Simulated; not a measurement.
# PH4 (doublet): one geometry, many settings at distance P1–H2 = 1.373 Å

What do other methods and options give for PH4 (doublet) at this geometry, and how long do they take?

The runs use an electronic-structure code, Gaussian basis; the settings change from run to run.

15 further runs of the same task are left out: 11 that didn't finish, 4 set aside as unsound or not needed.

## Step 1: The system

The geometry derives from a PBE0/def2-TZVP stationary point (not a proven minimum). One bond is set to the value named and the two fragments are kept rigid.

5 atoms, charge 0, spin multiplicity 2.

Atoms are counted from 1 here; the program's logs count them from 0.

Bond lengths: P1–H2 1.373 Å, P1–H3 1.410 Å, P1–H4 1.410 Å, P1–H5 1.519 Å. Angles: H2–P1–H3 92.8°, H2–P1–H4 92.8°, H2–P1–H5 171.2°, H3–P1–H4 99.8°, H3–P1–H5 92.8°, H4–P1–H5 92.8°.

Coordinates:

```
atom     x (Å)     y (Å)     z (Å)
  P1   0.04595   0.00000  -0.00419
  H2   0.15075   0.00000  -1.37319
  H3  -0.86231   1.07824  -0.00419
  H4  -0.86231  -1.07824  -0.00419
  H5   0.16190   0.00000   1.51047
```

## Step 2: BCCD(T) on ROHF/6-31G

in.yaml reads:

```yaml
crystal:
  periodic: [false, false, false]
  atoms:
    - {symbol: P, position_ang: [0.045948, 0.000000, -0.004194]}
    - {symbol: H, position_ang: [0.150747, 0.000000, -1.373189]}
    - {symbol: H, position_ang: [-0.862309, 1.078238, -0.004194]}
    - {symbol: H, position_ang: [-0.862309, -1.078238, -0.004194]}
    - {symbol: H, position_ang: [0.161898, 0.000000, 1.510474]}
basis:
  gaussian: {orbitals: 6-31G}
magnetization: {spin_polarized: false, initial_magnetization: 1}
correlation: {method: bccd_t, electrons: all, diis_vectors: 2}
```

Run with:

```sh
$ dft run in.yaml --threads 1 --pin off --events-out ev --progress --plain --max-ram 2393MiB
```

Output:

```text
Functional definition: HF
  name "HF"
  cite "Fock, Z. Phys. 61, 126 (1930) doi:10.1007/BF01340294"
  parent pbe
  exchange = exact_x
  correlation = 0
268 factors; integrals over basis functions are off by at most 2.3e-4 eV
mean field evaluation 1: about -9329.1274 eV, gradient 8.4e0 eV
mean field evaluation 2: about -9329.1320 eV, gradient 8.4e0 eV
mean field evaluation 4: about -9329.5063 eV, gradient 3.3e-1 eV
mean field evaluation 8: about -9329.5083 eV, gradient 1.9e-6 eV
mean field evaluation 16: about -9329.5083 eV, gradient 2.2e-6 eV
mean field -9329.50827364 eV, -342.8531052886 hartree, gradient 2.2e-6 eV, S^2 0.750000; 0 other end points of the search recorded, 0 dependent functions left out
reference -9329.50827364 eV, -342.8531052886 hartree; 10, 9 occupied and 11, 12 virtual orbitals, 268 factors
second order -2.00370458 eV of doubles, -0.08448269 eV of singles
cycle   1  -2.54775483 eV  change   -4.6e-1 eV  update   5.4e-2
cycle   2  -2.73684424 eV  change   -1.9e-1 eV  update   2.1e-2
cycle   3  -2.74079275 eV  change   -3.9e-3 eV  update   4.6e-3
cycle   4  -2.74166743 eV  change   -8.7e-4 eV  update   1.6e-3
cycle   5  -2.74140310 eV  change    2.6e-4 eV  update   6.0e-4
cycle   6  -2.74145831 eV  change   -5.5e-5 eV  update   1.9e-4
cycle   7  -2.74147497 eV  change   -1.7e-5 eV  update   6.8e-5
cycle   8  -2.74150894 eV  change   -3.4e-5 eV  update   2.1e-5
cycle   9  -2.74151106 eV  change   -2.1e-6 eV  update   7.4e-6
perturbative correction -0.03154556 eV, -0.0011592780 hartree
Total energy: -9332.28133027 eV, -342.9550132399 hartree
```

Run time: 1.1 s. Hardware: 1 thread of Intel Xeon Platinum 8259CL at 2.50GHz, shared host.

From the report: correlation -2.7731 eV; largest double amplitude 0.07.

## Step 3: CASCI(3,6)/6-31G

in.yaml: that of step 2 with these lines changed.

```diff
@@ -11,2 +11,2 @@
 magnetization: {spin_polarized: false, initial_magnetization: 1}
-correlation: {method: bccd_t, electrons: all, diis_vectors: 2}
+correlation: {active_space: {window: {electrons: 3, orbitals: 6}, fixed_orbitals: true}}
```

Launched as before.

Output:

```text
Functional definition: HF
  name "HF"
  cite "Fock, Z. Phys. 61, 126 (1930) doi:10.1007/BF01340294"
  parent pbe
  exchange = exact_x
  correlation = 0
268 factors; integrals over basis functions are off by at most 2.3e-4 eV
mean field evaluation 1: about -9329.1274 eV, gradient 8.4e0 eV
mean field evaluation 2: about -9329.1320 eV, gradient 8.4e0 eV
mean field evaluation 4: about -9329.5063 eV, gradient 3.3e-1 eV
mean field evaluation 8: about -9329.5083 eV, gradient 1.9e-6 eV
mean field -9329.50827364 eV, -342.8531052886 hartree, gradient 2.2e-6 eV, S^2 0.750000; 0 other end points of the search recorded, 0 dependent functions left out
reference -9329.50827364 eV, -342.8531052886 hartree; 10, 9 occupied and 11, 12 virtual orbitals, 268 factors
state -9329.64659216 eV, -342.8581884003 hartree
Total energy: -9329.64659216 eV, -342.8581884003 hartree
```

Run time: 0.18 s. Hardware: 1 thread of Intel Xeon Platinum 8259CL at 2.50GHz, shared host.

From the report: 55 determinants; active occupations 1.99, 1.00, 0.01, 0.00, 0.00, 0.00.

## Step 4: MP2 on UHF/def2-SVP

in.yaml: that of step 3 with these lines changed.

```diff
@@ -9,4 +9,4 @@
 basis:
-  gaussian: {orbitals: 6-31G}
-magnetization: {spin_polarized: false, initial_magnetization: 1}
-correlation: {active_space: {window: {electrons: 3, orbitals: 6}, fixed_orbitals: true}}
+  gaussian: {orbitals: def2-SVP, point_charges: [{charge: 1.00, position_ang: [2.776, 0.320, 0.824]}]}
+magnetization: {spin_polarized: true, initial_magnetization: 1}
+correlation: {method: mp2, electrons: outside_noble_gas}
```

Launched as before.

Output:

```text
Functional definition: HF
  name "HF"
  cite "Fock, Z. Phys. 61, 126 (1930) doi:10.1007/BF01340294"
  parent pbe
  exchange = exact_x
  correlation = 0
367 factors; integrals over basis functions are off by at most 1.2e-3 eV
mean field evaluation 1: about -9329.0993 eV, gradient 8.4e0 eV
mean field evaluation 2: about -9329.1011 eV, gradient 8.4e0 eV
mean field evaluation 4: about -9329.9221 eV, gradient 8.4e-1 eV
mean field evaluation 8: about -9329.9350 eV, gradient 3.0e-3 eV
mean field -9329.93504394 eV, -342.8687888076 hartree, gradient 5.9e-6 eV, S^2 0.772285; 0 other end points of the search recorded, 0 dependent functions left out
5 core orbitals not correlated: weight in the atoms' cores, before any rotation towards them, 1.000 or more for the frozen orbitals, at most 0.000 for the correlated occupied ones
reference -9329.93504394 eV, -342.8687888076 hartree; 5, 4 occupied and 28, 29 virtual orbitals, 367 factors
second order -3.86163956 eV of doubles, -0.00000000 eV of singles
Total energy: -9333.79668350 eV, -343.0107014439 hartree
```

Wall time 0.27 s (1 thread of Intel Xeon Platinum 8259CL at 2.50GHz, shared host).

From the report: ⟨S²⟩ of the determinant 0.772 (pure doublet: 0.75).

## Step 5: CASSCF(7,5)/6-31G*

in.yaml: that of step 4 with these lines changed.

```diff
@@ -9,4 +9,4 @@
 basis:
-  gaussian: {orbitals: def2-SVP, point_charges: [{charge: 1.00, position_ang: [2.776, 0.320, 0.824]}]}
-magnetization: {spin_polarized: true, initial_magnetization: 1}
-correlation: {method: mp2, electrons: outside_noble_gas}
+  gaussian: {orbitals: "6-31G*"}
+magnetization: {spin_polarized: false, initial_magnetization: 1}
+correlation: {active_space: {window: {electrons: 7, orbitals: 5}, states: [{multiplicity: 2, weights: [1, 1]}], root: 0}}
```

Same command.

Output:

```text
Functional definition: HF
  name "HF"
  cite "Fock, Z. Phys. 61, 126 (1930) doi:10.1007/BF01340294"
  parent pbe
  exchange = exact_x
  correlation = 0
516 factors; integrals over basis functions are off by at most 2.4e-7 eV
mean field evaluation 1: about -9330.9156 eV, gradient 9.2e0 eV
mean field evaluation 2: about -9330.9470 eV, gradient 9.3e0 eV
mean field evaluation 4: about -9331.4864 eV, gradient 5.2e-1 eV
mean field evaluation 8: about -9331.4906 eV, gradient 4.7e-2 eV
mean field -9331.49069184 eV, -342.9259578137 hartree, gradient 1.6e-6 eV, S^2 0.750000; 0 other end points of the search recorded, 0 dependent functions left out
reference -9331.49069184 eV, -342.9259578137 hartree; 10, 9 occupied and 17, 18 virtual orbitals, 516 factors
state -9331.67946227 eV, -342.9328949991 hartree
state -9327.86260717 eV, -342.7926281613 hartree
Total energy: -9331.67946227 eV, -342.9328949991 hartree
```

Run time: 0.81 s. Hardware: 1 thread of Intel Xeon Platinum 8259CL at 2.50GHz, shared host.

From the report: 50 determinants; active occupations (of the averaged states) 1.99, 1.99, 1.98, 0.53, 0.51.

## Step 6: BCCD on UHF/6-31G

in.yaml: that of step 5 with these lines changed.

```diff
@@ -9,4 +9,4 @@
 basis:
-  gaussian: {orbitals: "6-31G*"}
-magnetization: {spin_polarized: false, initial_magnetization: 1}
-correlation: {active_space: {window: {electrons: 7, orbitals: 5}, states: [{multiplicity: 2, weights: [1, 1]}], root: 0}}
+  gaussian: {orbitals: 6-31G}
+magnetization: {spin_polarized: true, initial_magnetization: 1}
+correlation: {method: bccd, electrons: valence}
```

The command is unchanged.

Output (excerpt; [...] marks lines left out):

```text
Functional definition: HF
  name "HF"
  cite "Fock, Z. Phys. 61, 126 (1930) doi:10.1007/BF01340294"
  parent pbe
[...]
268 factors; integrals over basis functions are off by at most 2.3e-4 eV
[...]
mean field -9329.67570698 eV, -342.8592583501 hartree, gradient 2.3e-6 eV, S^2 0.774249; 0 other end points of the search recorded, 0 dependent functions left out
5 core orbitals not correlated: weight in the atoms' cores, before any rotation towards them, 1.000 or more for the frozen orbitals, at most 0.000 for the correlated occupied ones
reference -9329.67570698 eV, -342.8592583501 hartree; 5, 4 occupied and 11, 12 virtual orbitals, 268 factors
second order -1.83445961 eV of doubles, -0.00000000 eV of singles
cycle   1  -2.27265550 eV  change   -4.4e-1 eV  update   5.3e-2
[...]
cycle  10  -2.48840479 eV  change    2.9e-6 eV  update   2.3e-6
Total energy: -9332.16411177 eV, -342.9507055394 hartree
```

Run time: 0.84 s. Hardware: 1 thread of Intel Xeon Platinum 8259CL at 2.50GHz, shared host.

From the report: ⟨S²⟩ of the determinant 0.774 (pure doublet: 0.75); correlation -2.4884 eV; largest double amplitude 0.07.

## Step 7: CCSDT(Q) on ROHF/6-31G

in.yaml: that of step 6 with these lines changed.

```diff
@@ -10,3 +10,5 @@
   gaussian: {orbitals: 6-31G}
-magnetization: {spin_polarized: true, initial_magnetization: 1}
-correlation: {method: bccd, electrons: valence}
+magnetization: {spin_polarized: false, initial_magnetization: 1}
+correlation: {method: ccsdt_q, electrons: outside_noble_gas}
+scf: {lower_state_search: light}
+output: {forces: true}
```

Launched as before.

Output (excerpt; [...] marks lines left out):

```text
Functional definition: HF
  name "HF"
  cite "Fock, Z. Phys. 61, 126 (1930) doi:10.1007/BF01340294"
  parent pbe
[...]
450 factors; integrals over basis functions are off by at most 1.4e-7 eV
[...]
mean field -9329.50843742 eV, -342.8531113072 hartree, gradient 2.2e-6 eV, S^2 0.750000; 0 other end points of the search recorded, 0 dependent functions left out
5 core orbitals not correlated: weight in the atoms' cores, before any rotation towards them, 1.000 or more for the frozen orbitals, at most 0.000 for the correlated occupied ones
reference -9329.50843742 eV, -342.8531113072 hartree; 5, 4 occupied and 11, 12 virtual orbitals, 450 factors
second order -1.90843567 eV of doubles, -0.08446690 eV of singles
cycle   1  -2.45005405 eV  change   -4.5e-1 eV  update   5.5e-2
[...]
cycle  11  -2.69313334 eV  change   -4.6e-7 eV  update   1.1e-6
perturbative correction -0.00148835 eV, -0.0000546959 hartree
[...]
Total energy: -9332.20305911 eV, -342.9521368279 hartree
Atom 0 at     0.045948     0.000000    -0.004194 Å, force     0.448803    -0.000000     1.584482 eV/Å
Atom 1 at     0.150747     0.000000    -1.373189 Å, force     0.368850     0.000000    -3.439404 eV/Å
Atom 2 at    -0.862309     1.078238    -0.004194 Å, force    -0.457079     0.726716     0.104184 eV/Å
Atom 3 at    -0.862309    -1.078238    -0.004194 Å, force    -0.457079    -0.726716     0.104184 eV/Å
Atom 4 at     0.161898     0.000000     1.510474 Å, force     0.096505     0.000000     1.646554 eV/Å
Dipole moment:    -0.192108     0.000000    -0.099347 e Å
```

Wall time 13 s (1 thread of Intel Xeon Platinum 8259CL at 2.50GHz, shared host).

From the report: correlation -2.6946 eV; T1 0.018; largest double amplitude 0.07.

## Step 8: The runs in one table

Where basis and cores are those of an earlier FCI/6-31G run (-9332.2033 eV), and the state is the same kind, the miss against it is given.

```
                                         level         correlated  functions  energy (eV)  from FCI (meV)    time
                         BCCD(T) on ROHF/6-31G                all         21   -9332.2813                   1.1 s
                              CASCI(3,6)/6-31G                            21   -9329.6466          2556.7  0.18 s
   MP2 on UHF/def2-SVP (beside a point charge)  outside noble gas         38   -9333.7967                  0.27 s
CASSCF(7,5)/6-31G* (lowest root of an average)                            27   -9331.6795                  0.81 s
                             BCCD on UHF/6-31G            valence         21   -9332.1641            39.2  0.84 s
                        CCSDT(Q) on ROHF/6-31G  outside noble gas         21   -9332.2031             0.3    13 s
```

## Step 9: Results

| quantity | value |
| --- | --- |
| runs | 6 |
| quickest | CASCI(3,6)/6-31G, 0.18 s |
| slowest | CCSDT(Q) on ROHF/6-31G, 13 s |

Total energies in different bases, with other cores or another treatment of relativity can't be set against each other. CCSDT(Q) on ROHF/6-31G took 72 times as long as CASCI(3,6)/6-31G; the jobs differ in more than the method. Among the correlated runs with a miss given, it spans +0 to +39 meV. Hartree-Fock, CASSCF and CASCI lack dynamic correlation by design.
